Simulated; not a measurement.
**C₅H₁₁N: one molecule under many settings**

Aim: run C₅H₁₁N under a spread of inputs, and see what each costs and gives.

The runs use an electronic-structure code, Gaussian basis; the settings change from run to run.

## Step 1: The relaxed structure

The geometry comes from an earlier relaxation with PBE0-D4 in a triple-zeta def2 set; it is a stationary point, not always the lowest conformer.

17 atoms, charge 0, spin multiplicity 1.

Atoms are counted from 1 here; the program's logs count them from 0.

Bond lengths: N1–C2 1.449 Å, N1–H7 1.013 Å, N1–H8 1.014 Å, C2–C3 1.530 Å, C2–C6 1.526 Å, C2–H9 1.098 Å, C3–C4 1.525 Å, C3–H10 1.097 Å, C3–H11 1.093 Å, C4–C5 1.547 Å, C4–H12 1.094 Å, C4–H13 1.092 Å, C5–C6 1.536 Å, C5–H14 1.092 Å, C5–H15 1.092 Å, C6–H16 1.096 Å, C6–H17 1.091 Å. Angles: C2–N1–H7 110.8°, C2–N1–H8 110.0°, H7–N1–H8 106.9°, N1–C2–C3 118.3°, N1–C2–C6 112.2°, N1–C2–H9 107.1°, C3–C2–C6 102.3°, C3–C2–H9 108.0°, C6–C2–H9 108.5°, C2–C3–C4 103.5°, C2–C3–H10 108.5°, C2–C3–H11 113.2°, C4–C3–H10 110.7°, C4–C3–H11 113.5°, H10–C3–H11 107.5°, C3–C4–C5 105.0°, C3–C4–H12 109.6°, C3–C4–H13 112.9° and more.

Geometry (Å):

```
N     0.07701   -1.99978    1.07551
C     0.28353   -0.62813    0.65796
C     0.79765   -0.37157   -0.76026
C     0.56104    1.12138   -0.95970
C    -0.72817    1.43204   -0.16357
C    -1.00742    0.18502    0.68888
H     0.94474   -2.52071    1.04052
H    -0.56999   -2.46069    0.44476
H     0.99530   -0.17899    1.36352
H     0.18996   -0.95710   -1.46188
H     1.84009   -0.66977   -0.90005
H     1.40193    1.68509   -0.54575
H     0.48350    1.40249   -2.01158
H    -1.56575    1.64799   -0.82970
H    -0.59346    2.31823    0.45998
H    -1.80157   -0.41944    0.23509
H    -1.32740    0.41343    1.70648
```

## Step 2: LC-wPBE/def2-TZVP

The input, in.yaml:

```yaml
crystal:
  periodic: [false, false, false]
  atoms:
    - {symbol: N, position_ang: [0.077010, -1.999779, 1.075508]}
    - {symbol: C, position_ang: [0.283528, -0.628129, 0.657957]}
    - {symbol: C, position_ang: [0.797651, -0.371571, -0.760260]}
    - {symbol: C, position_ang: [0.561044, 1.121375, -0.959697]}
    - {symbol: C, position_ang: [-0.728174, 1.432043, -0.163573]}
    - {symbol: C, position_ang: [-1.007418, 0.185018, 0.688881]}
    - {symbol: H, position_ang: [0.944736, -2.520706, 1.040515]}
    - {symbol: H, position_ang: [-0.569986, -2.460688, 0.444763]}
    - {symbol: H, position_ang: [0.995300, -0.178995, 1.363524]}
    - {symbol: H, position_ang: [0.189958, -0.957099, -1.461878]}
    - {symbol: H, position_ang: [1.840089, -0.669765, -0.900053]}
    - {symbol: H, position_ang: [1.401932, 1.685087, -0.545754]}
    - {symbol: H, position_ang: [0.483496, 1.402492, -2.011581]}
    - {symbol: H, position_ang: [-1.565749, 1.647993, -0.829697]}
    - {symbol: H, position_ang: [-0.593456, 2.318234, 0.459976]}
    - {symbol: H, position_ang: [-1.801565, -0.419441, 0.235091]}
    - {symbol: H, position_ang: [-1.327396, 0.413431, 1.706478]}
basis:
  gaussian: {orbitals: def2-TZVP}
hamiltonian: {xc: {name: LC-wPBE}}
output: {forces: true}
```

Launch:

```bash
$ dft run in.yaml --threads 2 --pin off --events-out ev --progress --plain --max-ram 32768MiB --backend cpu
```

What it wrote:

```text
Functional definition: LC-wPBE
  name "LC-wPBE"
  cite "Vydrov & Scuseria, J. Chem. Phys. 125, 234109 (2006) doi:10.1063/1.2409292"
  cite "Heyd & Scuseria, J. Chem. Phys. 120, 7274 (2004) doi:10.1063/1.1668634"
  cite "Ernzerhof & Perdew, J. Chem. Phys. 109, 3313 (1998) doi:10.1063/1.476928"
  cite "Perdew, Burke & Ernzerhof, Phys. Rev. Lett. 77, 3865 (1996) doi:10.1103/PhysRevLett.77.3865"
  parent pbe
  parameter omega = 0.4/bohr
  exchange = pbe_x_sr(omega) + exact_x_lr(omega)
  correlation = pbe_c
1539 factors; their error is unknown
533 factors; integrals over basis functions are off by at most 1.3e-5 eV
mean field evaluation 1: about -6846.2773 eV, gradient 5.7e1 eV
mean field evaluation 2: about -6849.3027 eV, gradient 4.4e1 eV
mean field evaluation 4: about -6853.1713 eV, gradient 1.2e0 eV
mean field evaluation 8: about -6853.1162 eV, gradient 8.3e-1 eV
mean field evaluation 16: about -6853.1172 eV, gradient 7.6e-5 eV
mean field -6853.11715649 eV, -251.8474102915 hartree, gradient 7.7e-5 eV, S^2 0.000000; 0 other end points of the search recorded, 0 dependent functions left out
the calculation of the forces begins
reference -6853.11715650 eV, -251.8474102917 hartree; 24, 24 occupied and 228, 228 virtual orbitals, 1539 factors
Total energy: -6853.11715650 eV, -251.8474102917 hartree
Atom 0 at     0.077010    -1.999779     1.075508 Å, force     0.041939    -0.059053    -0.174012 eV/Å
Atom 1 at     0.283528    -0.628129     0.657957 Å, force     0.010498     0.161970     0.028196 eV/Å
Atom 2 at     0.797651    -0.371571    -0.760260 Å, force    -0.036908    -0.061119     0.015882 eV/Å
Atom 3 at     0.561044     1.121375    -0.959697 Å, force    -0.041204    -0.004458     0.061337 eV/Å
Atom 4 at    -0.728174     1.432043    -0.163573 Å, force     0.047719    -0.032760    -0.012642 eV/Å
Atom 5 at    -1.007418     0.185018     0.688881 Å, force     0.013401    -0.013405    -0.033423 eV/Å
Atom 6 at     0.944736    -2.520706     1.040515 Å, force    -0.036333     0.022958     0.043520 eV/Å
Atom 7 at    -0.569986    -2.460688     0.444763 Å, force     0.006977     0.019242     0.062403 eV/Å
Atom 8 at     0.995300    -0.178995     1.363524 Å, force    -0.047094    -0.015725    -0.044241 eV/Å
Atom 9 at     0.189958    -0.957099    -1.461878 Å, force     0.027860     0.041227     0.033609 eV/Å
Atom 10 at     1.840089    -0.669765    -0.900053 Å, force    -0.043146     0.021825     0.008633 eV/Å
Atom 11 at     1.401932     1.685087    -0.545754 Å, force    -0.042199    -0.030744    -0.012237 eV/Å
Atom 12 at     0.483496     1.402492    -2.011581 Å, force    -0.004455    -0.024043     0.043809 eV/Å
Atom 13 at    -1.565749     1.647993    -0.829697 Å, force     0.036386    -0.016135     0.024550 eV/Å
Atom 14 at    -0.593456     2.318234     0.459976 Å, force    -0.000220    -0.042530    -0.022842 eV/Å
Atom 15 at    -1.801565    -0.419441     0.235091 Å, force     0.045290     0.037792     0.017187 eV/Å
Atom 16 at    -1.327396     0.413431     1.706478 Å, force     0.021489    -0.005040    -0.039731 eV/Å
Dipole moment:     0.108910    -0.001775    -0.249788 e Å
```

Wall time 6 s (2 threads of AMD EPYC 7R13, shared host); peak memory 0.54 GiB.

Largest force 0.188 eV/Å, dipole 1.31 D.

## Step 3: r2SCAN50/aug-pcseg-2

Set apart from the defaults: charge +1, multiplicity 2, finite nuclei, D3(BJ) dispersion.

in.yaml: that of step 2 with these lines changed.

```diff
@@ -21,4 +21,6 @@
 basis:
-  gaussian: {orbitals: def2-TZVP}
-hamiltonian: {xc: {name: LC-wPBE}}
+  gaussian: {orbitals: aug-pcseg-2, nuclear_model: gaussian}
+total_charge: 1
+magnetization: {spin_polarized: true, initial_magnetization: 1}
+hamiltonian: {xc: {name: r2SCAN50}, dispersion: d3bj}
 output: {forces: true}
```

Launch:

```bash
$ dft run in.yaml --threads 2 --pin off --events-out ev --progress --plain --max-ram 32768MiB --backend cuda --devices 0, --max-vram 18GiB
```

What it wrote:

```text
Warning: the engine holds no damping parameters fitted to this dispersion correction and functional, so the run takes those fitted to r2scan50 beside the three-body term, which d3bj leaves out (hamiltonian.dispersion, under Limitations)
Functional definition: r2SCAN50
  name "r2SCAN50"
  cite "Bursch, Neugebauer, Ehlert & Grimme, J. Chem. Phys. 156, 134105 (2022) doi:10.1063/5.0086040"
  cite "Furness, Kaplan, Ning, Perdew & Sun, J. Phys. Chem. Lett. 11, 8208 (2020) doi:10.1021/acs.jpclett.0c02405"
  cite "Furness, Kaplan, Ning, Perdew & Sun, J. Phys. Chem. Lett. 11, 9248 (2020) doi:10.1021/acs.jpclett.0c03077"
  parent r2scan
  parameter a = 0.5
  parameter k0 = 0.174
  parameter k1 = 0.065
  parameter a1 = 4.9479
  exchange = (1 - a)*r2scan_x(k0 = k0, k1 = k1, a1 = a1) + a*exact_x
  correlation = r2scan_c
2081 factors; their error is unknown
mean field evaluation 1: about -6827.9859 eV, gradient 5.6e1 eV
mean field evaluation 2: about -6827.6206 eV, gradient 5.6e1 eV
mean field evaluation 4: about -6842.8193 eV, gradient 3.0e0 eV
mean field evaluation 8: about -6842.9055 eV, gradient 3.0e-1 eV
mean field evaluation 16: about -6842.9270 eV, gradient 1.6e-3 eV
mean field -6842.92697069 eV, -251.4729278705 hartree, gradient 4.7e-5 eV, S^2 0.760027; 0 other end points of the search recorded, 0 dependent functions left out
the calculation of the forces begins
reference -6842.92698341 eV, -251.4729283377 hartree; 24, 23 occupied and 505, 506 virtual orbitals, 2081 factors
Total energy: -6843.06136452 eV, -251.4778667526 hartree
Atom 0 at     0.077010    -1.999779     1.075508 Å, force     1.597702     1.137869    -4.078180 eV/Å
Atom 1 at     0.283528    -0.628129     0.657957 Å, force    -0.736568     1.163478     2.842378 eV/Å
Atom 2 at     0.797651    -0.371571    -0.760260 Å, force     0.552236    -1.138449    -1.592913 eV/Å
Atom 3 at     0.561044     1.121375    -0.959697 Å, force    -0.203043     0.351435     0.746587 eV/Å
Atom 4 at    -0.728174     1.432043    -0.163573 Å, force     0.088299     0.209071    -0.113024 eV/Å
Atom 5 at    -1.007418     0.185018     0.688881 Å, force    -0.580008    -0.094921    -0.045658 eV/Å
Atom 6 at     0.944736    -2.520706     1.040515 Å, force    -0.034569    -0.284275     1.287996 eV/Å
Atom 7 at    -0.569986    -2.460688     0.444763 Å, force    -0.792983    -0.206632     0.900319 eV/Å
Atom 8 at     0.995300    -0.178995     1.363524 Å, force    -0.089235    -0.357769    -0.345640 eV/Å
Atom 9 at     0.189958    -0.957099    -1.461878 Å, force     0.208989     0.248419     0.211042 eV/Å
Atom 10 at     1.840089    -0.669765    -0.900053 Å, force    -0.399119     0.070283     0.142092 eV/Å
Atom 11 at     1.401932     1.685087    -0.545754 Å, force    -0.291092    -0.274096    -0.140156 eV/Å
Atom 12 at     0.483496     1.402492    -2.011581 Å, force     0.049430    -0.412931     0.319650 eV/Å
Atom 13 at    -1.565749     1.647993    -0.829697 Å, force     0.290427    -0.167622     0.297758 eV/Å
Atom 14 at    -0.593456     2.318234     0.459976 Å, force    -0.039507    -0.385164    -0.213706 eV/Å
Atom 15 at    -1.801565    -0.419441     0.235091 Å, force     0.204654     0.235171     0.114406 eV/Å
Atom 16 at    -1.327396     0.413431     1.706478 Å, force     0.174386    -0.093869    -0.332951 eV/Å
Dipole moment:     0.189996    -1.033593     0.269978 e Å
```

Wall time 15 s (1 × H100 (card shared with other runs) with 2 threads of AMD EPYC 7R13, shared host); peak host memory 1.3 GiB.

Largest force 4.525 eV/Å, ⟨S²⟩ 0.760.

## Step 4: B3LYP/def2-TZVP

This run has charge +1, multiplicity 2, a point charge of 1.00 e beside it.

in.yaml: that of step 3 with these lines changed.

```diff
@@ -21,6 +21,5 @@
 basis:
-  gaussian: {orbitals: aug-pcseg-2, nuclear_model: gaussian}
+  gaussian: {orbitals: def2-TZVP, point_charges: [{charge: 1.00, position_ang: [4.403, 0.056, 0.348]}]}
 total_charge: 1
 magnetization: {spin_polarized: true, initial_magnetization: 1}
-hamiltonian: {xc: {name: r2SCAN50}, dispersion: d3bj}
-output: {forces: true}
+hamiltonian: {xc: {name: B3LYP}}
```

Launch:

```bash
$ dft run in.yaml --threads 2 --pin off --events-out ev --progress --plain --max-ram 32768MiB --backend cpu
```

What it wrote:

```text
Functional definition: B3LYP
  name "B3LYP"
  cite "Stephens, Devlin, Chabalowski & Frisch, J. Phys. Chem. 98, 11623 (1994) doi:10.1021/j100096a001"
  cite "Becke, Phys. Rev. A 38, 3098 (1988) doi:10.1103/PhysRevA.38.3098"
  cite "Lee, Yang & Parr, Phys. Rev. B 37, 785 (1988) doi:10.1103/PhysRevB.37.785"
  cite "Vosko, Wilk & Nusair, Can. J. Phys. 58, 1200 (1980) doi:10.1139/p80-159"
  parameter a0 = 0.2
  parameter ax = 0.72
  parameter ac = 0.81
  exchange = (1 - a0 - ax)*slater_x + ax*b88_x + a0*exact_x
  correlation = (1 - ac)*vwn_rpa_c + ac*lyp_c
1539 factors; their error is unknown
mean field evaluation 1: about -6823.2007 eV, gradient 6.9e1 eV
mean field evaluation 2: about -6777.3383 eV, gradient 1.1e2 eV
mean field evaluation 4: about -6844.8858 eV, gradient 1.2e1 eV
mean field evaluation 8: about -6845.4619 eV, gradient 2.2e-1 eV
mean field evaluation 16: about -6845.4220 eV, gradient 1.9e-3 eV
mean field evaluation 32: about -6845.3877 eV, gradient 1.7e0 eV
mean field -6845.42198971 eV, -251.5646181280 hartree, gradient 2.3e-5 eV, S^2 0.754283; 3 other end points of the search recorded, 0 dependent functions left out
reference -6845.42226728 eV, -251.5646283288 hartree; 24, 23 occupied and 228, 229 virtual orbitals, 1539 factors
Total energy: -6845.42226728 eV, -251.5646283288 hartree
```

Wall time 20 s (2 threads of AMD EPYC 7R13, shared host); peak memory 0.93 GiB.

⟨S²⟩ 0.754.

## Step 5: wB97X/def2-mTZVP

This run has the search for lower states set to off.

in.yaml: that of step 4 with these lines changed.

```diff
@@ -21,5 +21,5 @@
 basis:
-  gaussian: {orbitals: def2-TZVP, point_charges: [{charge: 1.00, position_ang: [4.403, 0.056, 0.348]}]}
-total_charge: 1
-magnetization: {spin_polarized: true, initial_magnetization: 1}
-hamiltonian: {xc: {name: B3LYP}}
+  gaussian: {orbitals: def2-mTZVP}
+hamiltonian: {xc: {name: wB97X}}
+scf: {lower_state_search: off}
+output: {forces: true}
```

Launched as before.

What it wrote:

```text
Functional definition: wB97X
  name "wB97X"
  cite "Chai & Head-Gordon, J. Chem. Phys. 128, 084106 (2008) doi:10.1063/1.2834918"
  cite "Becke, J. Chem. Phys. 107, 8554 (1997) doi:10.1063/1.475007"
  parameter omega = 0.3/bohr
  parameter cx = 0.157706
  parameter cx1 = 0.726479
  parameter cx2 = 1.04760
  parameter cx3 = -5.70635
  parameter cx4 = 13.2794
  parameter css1 = -4.33879
  parameter css2 = 18.2308
  parameter css3 = -31.7430
  parameter css4 = 17.2901
  parameter cos1 = 2.37031
  parameter cos2 = -11.3995
  parameter cos3 = 6.58405
  parameter cos4 = -3.78132
  # The coefficients of nought are those of the uniform gas.
  exchange = spin_sum(e_x_unif_sr(omega)*poly(b97_u_x, 1 - cx, cx1, cx2, cx3, cx4)) + cx*exact_x_sr(omega)
      + exact_x_lr(omega)
  correlation = spin_sum(e_c_pw_same_spin*poly(b97_u_same, 1, css1, css2, css3, css4))
      + integral(e_c_pw_opposite_spin*poly(b97_u_opposite, 1, cos1, cos2, cos3, cos4))
these checks for a lower state are left out or cut short: stability, starts, cluster_reference, orbital_swaps, neighbouring_geometries, increment
1432 factors; integrals over basis functions are off by at most 1.1e-3 eV
415 factors; integrals over basis functions are off by at most 5.3e-6 eV
mean field evaluation 1: about -6847.4012 eV, gradient 5.7e1 eV
mean field evaluation 2: about -6850.2297 eV, gradient 4.6e1 eV
mean field evaluation 4: about -6854.5893 eV, gradient 1.2e0 eV
mean field evaluation 8: about -6854.7839 eV, gradient 6.9e-2 eV
mean field evaluation 16: about -6854.7839 eV, gradient 7.2e-5 eV
mean field -6854.78392737 eV, -251.9086629913 hartree, gradient 6.5e-6 eV, S^2 0.000000; 0 other end points of the search recorded, 0 dependent functions left out
the calculation of the forces begins
reference -6854.78389057 eV, -251.9086616392 hartree; 24, 24 occupied and 123, 123 virtual orbitals, 1432 factors
Total energy: -6854.78389057 eV, -251.9086616392 hartree
Atom 0 at     0.077010    -1.999779     1.075508 Å, force    -0.058760    -0.119057     0.123062 eV/Å
Atom 1 at     0.283528    -0.628129     0.657957 Å, force     0.100457     0.143093     0.039330 eV/Å
Atom 2 at     0.797651    -0.371571    -0.760260 Å, force     0.045924    -0.114037    -0.061978 eV/Å
Atom 3 at     0.561044     1.121375    -0.959697 Å, force     0.038442     0.100964    -0.057247 eV/Å
Atom 4 at    -0.728174     1.432043    -0.163573 Å, force    -0.049575     0.100026    -0.017770 eV/Å
Atom 5 at    -1.007418     0.185018     0.688881 Å, force    -0.095222    -0.027468     0.064876 eV/Å
Atom 6 at     0.944736    -2.520706     1.040515 Å, force     0.060729    -0.023352    -0.018364 eV/Å
Atom 7 at    -0.569986    -2.460688     0.444763 Å, force    -0.030714    -0.025662    -0.056089 eV/Å
Atom 8 at     0.995300    -0.178995     1.363524 Å, force    -0.026833    -0.013421    -0.018521 eV/Å
Atom 9 at     0.189958    -0.957099    -1.461878 Å, force     0.012516     0.011187     0.002888 eV/Å
Atom 10 at     1.840089    -0.669765    -0.900053 Å, force    -0.010477     0.004262     0.001369 eV/Å
Atom 11 at     1.401932     1.685087    -0.545754 Å, force    -0.011507    -0.014035    -0.009241 eV/Å
Atom 12 at     0.483496     1.402492    -2.011581 Å, force     0.001896    -0.010225     0.017092 eV/Å
Atom 13 at    -1.565749     1.647993    -0.829697 Å, force     0.014666    -0.001318     0.008960 eV/Å
Atom 14 at    -0.593456     2.318234     0.459976 Å, force    -0.004135    -0.015293    -0.008612 eV/Å
Atom 15 at    -1.801565    -0.419441     0.235091 Å, force     0.003302     0.015550     0.005369 eV/Å
Atom 16 at    -1.327396     0.413431     1.706478 Å, force     0.009290    -0.011215    -0.015125 eV/Å
Dipole moment:     0.116824     0.001857    -0.264583 e Å
Checks for a lower state left out: stability, starts, cluster_reference, orbital_swaps, neighbouring_geometries, increment
```

Wall time 7.5 s (2 threads of AMD EPYC 7R13, shared host); peak memory 0.41 GiB.

Largest force 0.181 eV/Å, dipole 1.39 D.

## Step 6: wPBEh/cc-pVTZ

Set apart from the defaults: relativity set to scalar.

in.yaml: that of step 5 with these lines changed.

```diff
@@ -21,5 +21,4 @@
 basis:
-  gaussian: {orbitals: def2-mTZVP}
-hamiltonian: {xc: {name: wB97X}}
-scf: {lower_state_search: off}
+  gaussian: {orbitals: cc-pVTZ}
+hamiltonian: {xc: {name: wPBEh}, pseudopotentials: {relativity: scalar}}
 output: {forces: true}
```

Launch:

```bash
$ dft run in.yaml --threads 2 --pin off --events-out ev --progress --plain --max-ram 32768MiB --backend cuda --devices 0, --max-vram 18GiB
```

What it wrote:

```text
Functional definition: wPBEh
  name "wPBEh"
  cite "Heyd, Scuseria & Ernzerhof, J. Chem. Phys. 118, 8207 (2003) doi:10.1063/1.1564060"
  cite "Krukau, Vydrov, Izmaylov & Scuseria, J. Chem. Phys. 125, 224106 (2006) doi:10.1063/1.2404663"
  cite "Heyd & Scuseria, J. Chem. Phys. 120, 7274 (2004) doi:10.1063/1.1668634"
  cite "Ernzerhof & Perdew, J. Chem. Phys. 109, 3313 (1998) doi:10.1063/1.476928"
  cite "Perdew, Burke & Ernzerhof, Phys. Rev. Lett. 77, 3865 (1996) doi:10.1103/PhysRevLett.77.3865"
  parent pbe
  parameter a = 0.25
  parameter omega = 0.11/bohr
  exchange = wpbe_x - a*pbe_x_sr(omega) + a*exact_x_sr(omega)
  correlation = pbe_c
1703 factors; their error is unknown
127 factors; integrals over basis functions are off by at most 2.5e-7 eV
mean field evaluation 1: about -6838.0803 eV, gradient 7.8e1 eV
mean field evaluation 2: about -6823.3336 eV, gradient 1.1e2 eV
mean field evaluation 4: about -6851.9883 eV, gradient 4.5e0 eV
mean field evaluation 8: about -6852.0484 eV, gradient 1.1e-1 eV
mean field evaluation 16: about -6852.0226 eV, gradient 4.9e-4 eV
mean field -6852.02258956 eV, -251.8071856986 hartree, gradient 1.1e-5 eV, S^2 0.000000; 0 other end points of the search recorded, 0 dependent functions left out
the calculation of the forces begins
reference -6852.02263304 eV, -251.8071872964 hartree; 24, 24 occupied and 310, 310 virtual orbitals, 1703 factors
Total energy: -6852.02263304 eV, -251.8071872964 hartree
Relativity: scalar
Atom 0 at     0.077010    -1.999779     1.075508 Å, force    -0.007433    -0.074269     0.026171 eV/Å
Atom 1 at     0.283528    -0.628129     0.657957 Å, force     0.037130     0.009532     0.009233 eV/Å
Atom 2 at     0.797651    -0.371571    -0.760260 Å, force     0.024613    -0.020908    -0.031869 eV/Å
Atom 3 at     0.561044     1.121375    -0.959697 Å, force     0.037773     0.038423    -0.041326 eV/Å
Atom 4 at    -0.728174     1.432043    -0.163573 Å, force    -0.037503     0.055735    -0.001932 eV/Å
Atom 5 at    -1.007418     0.185018     0.688881 Å, force    -0.043074    -0.011949     0.033373 eV/Å
Atom 6 at     0.944736    -2.520706     1.040515 Å, force    -0.050746     0.023782    -0.014263 eV/Å
Atom 7 at    -0.569986    -2.460688     0.444763 Å, force     0.051813     0.021605     0.019726 eV/Å
Atom 8 at     0.995300    -0.178995     1.363524 Å, force    -0.028611    -0.022153    -0.028754 eV/Å
Atom 9 at     0.189958    -0.957099    -1.461878 Å, force     0.024715     0.017324     0.026916 eV/Å
Atom 10 at     1.840089    -0.669765    -0.900053 Å, force    -0.038350     0.009376     0.001352 eV/Å
Atom 11 at     1.401932     1.685087    -0.545754 Å, force    -0.031598    -0.018671    -0.018403 eV/Å
Atom 12 at     0.483496     1.402492    -2.011581 Å, force     0.004303    -0.006576     0.039886 eV/Å
Atom 13 at    -1.565749     1.647993    -0.829697 Å, force     0.031326    -0.003726     0.024786 eV/Å
Atom 14 at    -0.593456     2.318234     0.459976 Å, force    -0.008081    -0.031139    -0.024333 eV/Å
Atom 15 at    -1.801565    -0.419441     0.235091 Å, force     0.025724     0.021086     0.017624 eV/Å
Atom 16 at    -1.327396     0.413431     1.706478 Å, force     0.008000    -0.007471    -0.038187 eV/Å
Dipole moment:     0.099266    -0.012309    -0.217330 e Å
```

It took 7.5 s on 1 × H100 (card shared with other runs) with 2 threads of AMD EPYC 7R13, shared host; peak host memory 1 GiB.

Largest force 0.079 eV/Å, dipole 1.15 D.

[end of part 1 of 2]
